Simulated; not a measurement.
# AlBClH3: a spread of methods and bases

How do the results and run time of AlBClH3 respond when the settings are drawn wide?

Computed with an electronic-structure code, Gaussian basis. Level: the settings change from run to run.

1 further run of the same task is left out (it didn't finish).

## 1. The relaxed structure

The geometry comes from an earlier relaxation with PBE0-D4 in a triple-zeta def2 set; it is a stationary point.

SMILES `[AlH2][BH]Cl`, 6 atoms, charge 0, spin multiplicity 1.

Atoms are counted from 1 here; the program's logs count them from 0.

Bond lengths: Al1–B2 2.129 Å, Al1–H4 1.591 Å, Al1–H5 1.591 Å, B2–Cl3 1.756 Å, B2–H6 1.197 Å. Angles: B2–Al1–H4 120.6°, B2–Al1–H5 120.5°, H4–Al1–H5 118.9°, Al1–B2–Cl3 117.3°, Al1–B2–H6 129.0°, Cl3–B2–H6 113.7°.

Geometry (Å):

```xyz
6

Al   -0.7011    0.4443   -0.6530
B     0.8622   -0.3024    0.5838
Cl    0.5371   -1.7645    1.4999
H    -0.8414   -0.0399   -2.1619
H    -1.7770    1.4603   -0.0697
H     1.9621    0.1381    0.7548
```

## 2. PBE0-DH/cc-pVTZ-DK

This run has multiplicity 3, atoms shaken by 0.08 Å, the search for lower states set to off.

The input, in.yaml:

```yaml
crystal:
  periodic: [false, false, false]
  atoms:
    - {symbol: Al, position_ang: [-0.633914, 0.545217, -0.754889]}
    - {symbol: B, position_ang: [0.885355, -0.269262, 0.592869]}
    - {symbol: Cl, position_ang: [0.515789, -1.735935, 1.610485]}
    - {symbol: H, position_ang: [-0.705058, -0.040950, -2.188357]}
    - {symbol: H, position_ang: [-1.819935, 1.541798, -0.014461]}
    - {symbol: H, position_ang: [2.073460, 0.184985, 0.844202]}
basis:
  gaussian: {orbitals: cc-pVTZ-DK}
magnetization: {spin_polarized: true, initial_magnetization: 2}
hamiltonian: {xc: {name: PBE0-DH}}
scf: {lower_state_search: off}
output: {forces: true}
```

Command:

```
$ dft run in.yaml --threads 2 --pin off --events-out ev --progress --plain --max-ram 4352MiB
```

Output:

```text
Functional definition: PBE0-DH
  name "PBE0-DH"
  cite "Brémond & Adamo, J. Chem. Phys. 135, 024106 (2011) doi:10.1063/1.3604569"
  cite "Perdew, Burke & Ernzerhof, Phys. Rev. Lett. 77, 3865 (1996) doi:10.1103/PhysRevLett.77.3865"
  parameter a = 1/2
  parameter c = 1/8
  exchange = (1 - a)*pbe_x + a*exact_x
  correlation = (1 - c)*pbe_c + c*(mp2_os + mp2_ss)
these checks for a lower state are left out or cut short: starts, cluster_reference, orbital_swaps, neighbouring_geometries, increment
828 factors; integrals over basis functions are off by at most 1.2e-3 eV
mean field evaluation 1: about -19880.8236 eV, gradient 1.1e1 eV
mean field evaluation 2: about -19880.9358 eV, gradient 1.1e1 eV
mean field evaluation 4: about -19881.8936 eV, gradient 1.9e0 eV
mean field evaluation 8: about -19881.9520 eV, gradient 2.1e-1 eV
mean field evaluation 16: about -19881.9537 eV, gradient 1.9e-3 eV
mean field -19881.95370012 eV, -730.6483220071 hartree, gradient 7.1e-6 eV, S^2 2.010511; 0 other end points of the search recorded, 0 dependent functions left out
11 core orbitals not correlated: weight in the atoms' cores, before any rotation towards them, 1.000 or more for the frozen orbitals, at most 0.000 for the correlated occupied ones
reference -19881.95372318 eV, -730.6483228548 hartree; 9, 7 occupied and 120, 122 virtual orbitals, 828 factors
second order -12.22372314 eV of doubles, -0.00000000 eV of singles
the calculation of the forces begins
Total energy: -19883.48168858 eV, -730.7044745473 hartree
Relativity: scalar
Atom 0 at    -0.633914     0.545217    -0.754889 Å, force    -0.845706     0.546564     1.414405 eV/Å
Atom 1 at     0.885355    -0.269262     0.592869 Å, force     1.915983    -0.932207     1.634605 eV/Å
Atom 2 at     0.515789    -1.735935     1.610485 Å, force    -0.351333     1.064222    -0.954012 eV/Å
Atom 3 at    -0.705058    -0.040950    -2.188357 Å, force     0.070243     0.023340    -0.403981 eV/Å
Atom 4 at    -1.819935     1.541798    -0.014461 Å, force     1.013220    -0.758602    -0.688721 eV/Å
Atom 5 at     2.073460     0.184985     0.844202 Å, force    -1.802406     0.056682    -1.002296 eV/Å
Dipole moment:    -0.193453     0.344789    -0.420824 e Å
Checks for a lower state left out: starts, cluster_reference, orbital_swaps, neighbouring_geometries, increment
```

It took 14 s on 2 threads of Arm Neoverse V1, shared host; peak memory 0.48 GiB.

Largest force 2.686 eV/Å, dipole 2.77 D, ⟨S²⟩ 2.011.

## 3. B97M-V/STO-3G

Options: density fitting with cc-pVTZ-jkfit, high accuracy.

The input, in.yaml:

```yaml
crystal:
  periodic: [false, false, false]
  atoms:
    - {symbol: Al, position_ang: [-0.701072, 0.444257, -0.653039]}
    - {symbol: B, position_ang: [0.862189, -0.302387, 0.583765]}
    - {symbol: Cl, position_ang: [0.537080, -1.764489, 1.499940]}
    - {symbol: H, position_ang: [-0.841368, -0.039862, -2.161862]}
    - {symbol: H, position_ang: [-1.776992, 1.460342, -0.069695]}
    - {symbol: H, position_ang: [1.962062, 0.138140, 0.754792]}
basis:
  gaussian: {orbitals: STO-3G, fitting: {mean_field: cc-pVTZ-jkfit}}
hamiltonian: {xc: {name: B97M-V}}
accuracy: high
output: {forces: true}
```

Launched as before.

Output:

```text
Functional definition: B97M-V
  name "B97M-V"
  cite "Mardirossian & Head-Gordon, J. Chem. Phys. 142, 074111 (2015) doi:10.1063/1.4907719"
  cite "Becke, J. Chem. Phys. 107, 8554 (1997) doi:10.1063/1.475007"
  cite "Vydrov & Van Voorhis, J. Chem. Phys. 133, 244103 (2010) doi:10.1063/1.3521275"
  # Of w^i u^j: cxij and so on, Table III.
  parameter cx00 = 1.000
  parameter cx01 = 1.308
  parameter cx02 = 1.901
  parameter cx10 = 0.416
  parameter cx11 = 3.070
  parameter css00 = 1.000
  parameter css02 = -1.855
  parameter css10 = -5.668
  parameter css32 = -20.497
  parameter css42 = -20.364
  parameter cos00 = 1.000
  parameter cos01 = 1.573
  parameter cos03 = -6.298
  parameter cos10 = 2.535
  parameter cos32 = -6.427
  parameter b = 6.0
  parameter c = 0.01
  gx(w, u) = cx00 + cx01*u + cx02*u^2 + (cx10 + cx11*u)*w
  gss(w, u) = css00 + css02*u^2 + css10*w + (css32*w^3 + css42*w^4)*u^2
  gos(w, u) = cos00 + cos01*u + cos03*u^3 + cos10*w + cos32*w^3*u^2
  exchange = spin_sum(e_x_unif_s*gx(b97_w, b97_u_x))
  correlation = spin_sum(e_c_pw_mod_same_spin*gss(b97_w, b97_u_same))
      + integral(e_c_pw_mod_opposite_spin*gos(b97_w_opposite, b97_u_opposite)) + vv10(b, c)
411 factors; integrals over basis functions are off by at most 8.8e-4 eV
mean field evaluation 1: about -19617.3161 eV, gradient 2.0e1 eV
mean field evaluation 2: about -19617.1785 eV, gradient 2.1e1 eV
mean field evaluation 4: about -19618.8727 eV, gradient 3.0e-1 eV
mean field evaluation 8: about -19618.8735 eV, gradient 1.2e-3 eV
mean field evaluation 16: about -19618.8735 eV, gradient 1.7e-8 eV
mean field -19618.87352452 eV, -720.9803038759 hartree, gradient 1.7e-8 eV, S^2 0.000000; 0 other end points of the search recorded, 0 dependent functions left out
the calculation of the forces begins
reference -19618.87352788 eV, -720.9803039996 hartree; 19, 19 occupied and 7, 7 virtual orbitals, 411 factors
Total energy: -19618.87352788 eV, -720.9803039996 hartree
Atom 0 at    -0.701072     0.444257    -0.653039 Å, force    -0.217902     0.167400    -0.217683 eV/Å
Atom 1 at     0.862189    -0.302387     0.583765 Å, force    -0.612421     1.450893    -1.322403 eV/Å
Atom 2 at     0.537080    -1.764489     1.499940 Å, force    -0.069778    -0.898729     0.619344 eV/Å
Atom 3 at    -0.841368    -0.039862    -2.161862 Å, force     0.179445     0.527455     1.653709 eV/Å
Atom 4 at    -1.776992     1.460342    -0.069695 Å, force     1.196665    -1.103422    -0.624200 eV/Å
Atom 5 at     1.962062     0.138140     0.754792 Å, force    -0.476010    -0.143598    -0.108767 eV/Å
Dipole moment:    -0.016316     0.249375    -0.188732 e Å
```

It took 16 s on 2 threads of Arm Neoverse V1, shared host; peak memory 0.33 GiB.

Largest force 2.056 eV/Å, dipole 1.50 D.

## 4. RPBE/aug-cc-pVDZ

Set apart from the defaults: density fitting with def2-universal-jkfit, D4 dispersion.

in.yaml: that of step 3 with these lines changed.

```diff
@@ -10,5 +10,3 @@
 basis:
-  gaussian: {orbitals: STO-3G, fitting: {mean_field: cc-pVTZ-jkfit}}
-hamiltonian: {xc: {name: B97M-V}}
-accuracy: high
-output: {forces: true}
+  gaussian: {orbitals: aug-cc-pVDZ, fitting: {mean_field: def2-universal-jkfit}}
+hamiltonian: {xc: {name: RPBE}, dispersion: d4}
```

Launched as before.

Output:

```text
Functional definition: RPBE
  name "RPBE"
  cite "Hammer, Hansen & Nørskov, Phys. Rev. B 59, 7413 (1999) doi:10.1103/PhysRevB.59.7413"
  cite "Perdew, Burke & Ernzerhof, Phys. Rev. Lett. 77, 3865 (1996) doi:10.1103/PhysRevLett.77.3865"
  parameter kappa = 0.804
  parameter beta = 0.06672455060314922
  exchange = rpbe_x(kappa = kappa, mu = beta*pi^2/3)
  correlation = pbe_c(beta = beta)
385 factors; integrals over basis functions are off by at most 4.0e-1 eV
mean field evaluation 1: about -19838.7078 eV, gradient 3.4e1 eV
mean field evaluation 2: about -19835.2042 eV, gradient 4.6e1 eV
mean field evaluation 4: about -19842.8884 eV, gradient 1.7e0 eV
mean field evaluation 8: about -19842.9007 eV, gradient 2.2e-2 eV
mean field -19842.90073077 eV, -729.2131518546 hartree, gradient 3.2e-5 eV, S^2 0.000000; 0 other end points of the search recorded, 0 dependent functions left out
reference -19842.90079942 eV, -729.2131543775 hartree; 19, 19 occupied and 85, 85 virtual orbitals, 385 factors
Total energy: -19843.23935186 eV, -729.2255959503 hartree
```

Run time: 1.4 s. Hardware: 2 threads of Arm Neoverse V1, shared host.

## 5. PBE0/6-31G

Options: D3(BJ) dispersion, the search for lower states set to off.

in.yaml: that of step 4 with these lines changed.

```diff
@@ -10,3 +10,5 @@
 basis:
-  gaussian: {orbitals: aug-cc-pVDZ, fitting: {mean_field: def2-universal-jkfit}}
-hamiltonian: {xc: {name: RPBE}, dispersion: d4}
+  gaussian: {orbitals: 6-31G}
+hamiltonian: {xc: {name: PBE0}, dispersion: d3bj}
+scf: {lower_state_search: off}
+output: {forces: true}
```

Same command.

Output:

```text
Functional definition: PBE0
  name "PBE0"
  cite "Adamo & Barone, J. Chem. Phys. 110, 6158 (1999) doi:10.1063/1.478522"
  cite "Perdew, Burke & Ernzerhof, Phys. Rev. Lett. 77, 3865 (1996) doi:10.1103/PhysRevLett.77.3865"
  parent pbe
  parameter a = 0.25
  parameter kappa = 0.804
  parameter beta = 0.06672455060314922
  exchange = (1 - a)*pbe_x(kappa = kappa, mu = beta*pi^2/3) + a*exact_x
  correlation = pbe_c(beta = beta)
these checks for a lower state are left out or cut short: stability, starts, cluster_reference, orbital_swaps, neighbouring_geometries, increment
500 factors; integrals over basis functions are off by at most 2.3e-4 eV
mean field evaluation 1: about -19833.5276 eV, gradient 9.9e0 eV
mean field evaluation 2: about -19833.8580 eV, gradient 4.1e0 eV
mean field evaluation 4: about -19833.9175 eV, gradient 8.2e-1 eV
mean field evaluation 8: about -19833.9813 eV, gradient 4.6e-3 eV
mean field -19833.98131976 eV, -728.8853695459 hartree, gradient 3.3e-6 eV, S^2 0.000000; 0 other end points of the search recorded, 0 dependent functions left out
the calculation of the forces begins
reference -19833.98135023 eV, -728.8853706656 hartree; 19, 19 occupied and 22, 22 virtual orbitals, 500 factors
Total energy: -19834.07246218 eV, -728.8887189680 hartree
Atom 0 at    -0.701072     0.444257    -0.653039 Å, force     0.259430    -0.044238     0.145621 eV/Å
Atom 1 at     0.862189    -0.302387     0.583765 Å, force     0.255276     1.007665    -0.615001 eV/Å
Atom 2 at     0.537080    -1.764489     1.499940 Å, force    -0.222484    -1.125598     0.716197 eV/Å
Atom 3 at    -0.841368    -0.039862    -2.161862 Å, force    -0.034523    -0.085296    -0.288853 eV/Å
Atom 4 at    -1.776992     1.460342    -0.069695 Å, force    -0.209887     0.196223     0.101299 eV/Å
Atom 5 at     1.962062     0.138140     0.754792 Å, force    -0.047811     0.051243    -0.059262 eV/Å
Dipole moment:     0.080687     0.182120    -0.096529 e Å
Checks for a lower state left out: stability, starts, cluster_reference, orbital_swaps, neighbouring_geometries, increment
```

Run time: 0.65 s. Hardware: 2 threads of Arm Neoverse V1, shared host.

Largest force 1.353 eV/Å, dipole 1.06 D.

## 6. B2GP-PLYP/ANO-RCC-VTZP

This run has charge +1, multiplicity 2, atoms shaken by 0.03 Å, finite nuclei.

The input, in.yaml:

```yaml
crystal:
  periodic: [false, false, false]
  atoms:
    - {symbol: Al, position_ang: [-0.643231, 0.403268, -0.599819]}
    - {symbol: B, position_ang: [0.836783, -0.297628, 0.589794]}
    - {symbol: Cl, position_ang: [0.524668, -1.757852, 1.483342]}
    - {symbol: H, position_ang: [-0.828112, -0.040137, -2.111646]}
    - {symbol: H, position_ang: [-1.792825, 1.492309, -0.080705]}
    - {symbol: H, position_ang: [1.984320, 0.156732, 0.714276]}
basis:
  gaussian: {orbitals: ANO-RCC-VTZP, nuclear_model: gaussian}
total_charge: 1
magnetization: {spin_polarized: true, initial_magnetization: 1}
hamiltonian: {xc: {name: B2GP-PLYP}}
output: {forces: true}
```

The command is unchanged.

Output:

```text
Functional definition: B2GP-PLYP
  name "B2GP-PLYP"
  cite "Karton, Tarnopolsky, Lamère, Schatz & Martin, J. Phys. Chem. A 112, 12868 (2008) doi:10.1021/jp801805p"
  cite "Becke, Phys. Rev. A 38, 3098 (1988) doi:10.1103/PhysRevA.38.3098"
  cite "Lee, Yang & Parr, Phys. Rev. B 37, 785 (1988) doi:10.1103/PhysRevB.37.785"
  parameter a = 0.65
  parameter c = 0.36
  exchange = (1 - a)*b88_x + a*exact_x
  correlation = (1 - c)*lyp_c + c*(mp2_os + mp2_ss)
874 factors; integrals over basis functions are off by at most 1.1e-3 eV
mean field evaluation 1: about -19869.9866 eV, gradient 1.6e1 eV
mean field evaluation 2: about -19870.0473 eV, gradient 1.6e1 eV
mean field evaluation 4: about -19872.0516 eV, gradient 2.5e0 eV
mean field evaluation 8: about -19872.1895 eV, gradient 4.5e-1 eV
mean field evaluation 16: about -19872.2151 eV, gradient 3.2e-2 eV
mean field evaluation 32: about -19872.2152 eV, gradient 1.2e-5 eV
mean field -19872.21524275 eV, -730.2904402998 hartree, gradient 4.4e-6 eV, S^2 0.767537; 2 other end points of the search recorded, 0 dependent functions left out
11 core orbitals not correlated: weight in the atoms' cores, before any rotation towards them, 1.000 or more for the frozen orbitals, at most 0.000 for the correlated occupied ones
reference -19872.21536933 eV, -730.2904449516 hartree; 8, 7 occupied and 121, 122 virtual orbitals, 874 factors
second order -11.14004283 eV of doubles, -0.00000000 eV of singles
the calculation of the forces begins
Total energy: -19876.22578475 eV, -730.4378249999 hartree
Relativity: scalar
Atom 0 at    -0.643231     0.403268    -0.599819 Å, force    -3.362414     1.929402    -2.161233 eV/Å
Atom 1 at     0.836783    -0.297628     0.589794 Å, force     2.883212    -2.662527     3.145872 eV/Å
Atom 2 at     0.524668    -1.757852     1.483342 Å, force    -0.110415     1.504882    -1.076142 eV/Å
Atom 3 at    -0.828112    -0.040137    -2.111646 Å, force     0.601624    -0.340765     0.344619 eV/Å
Atom 4 at    -1.792825     1.492309    -0.080705 Å, force     1.055717    -0.692708     0.326974 eV/Å
Atom 5 at     1.984320     0.156732     0.714276 Å, force    -1.067725     0.261715    -0.580091 eV/Å
Dipole moment:     0.138436     0.360526    -0.173810 e Å
```

Run time: 31 s. Hardware: 2 threads of Arm Neoverse V1, shared host; peak memory 0.8 GiB.

Largest force 5.030 eV/Å, ⟨S²⟩ 0.768.

(Continued in part 2 of 2.)
